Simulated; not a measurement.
Cubic perovskite BaSnO3 was calculated with PBEsol (PAW).

Settings: plane-wave cutoff 520 eV, 8×8×8 k mesh, Fermi–Dirac smearing 0.01 eV, scalar-relativistic PAW data made under PBE.

The volume scan:

| V (Å³/atom) | E − E_lowest (meV/atom) | P (GPa) |
|---|---|---|
| 13.167 | 26.84 | 10.87 |
| 13.447 | 11.44 | 6.81 |
| 13.727 | 2.74 | 3.21 |
| 14.007 | 0.00 | 0.00 |
| 14.287 | 2.54 | -2.85 |
| 14.568 | 9.79 | -5.38 |
| 14.848 | 21.19 | -7.62 |

Q: Estimate the bulk modulus and its pressure derivative from these points.

A: V0 = 14.007 Å³/atom, B0 = 151 GPa, B′ = 4.9 (fit to the energies at full precision).

Measured, for comparison: equilibrium volume per atom 13.95 Å³/atom (temperature not stated, not corrected to a static lattice; as tabulated in Lee et al. (2017), arXiv:1707.09778). Computed less measured: equilibrium volume per atom +0.4 %.

Note: the relaxation could not lower the start's symmetry, so the cell can be a saddle point above a distorted one.

Spin–orbit coupling is not included.

Computed values are for the static lattice.

It cost very roughly 70 core-seconds of CPU time.

The program is an electronic-structure code.
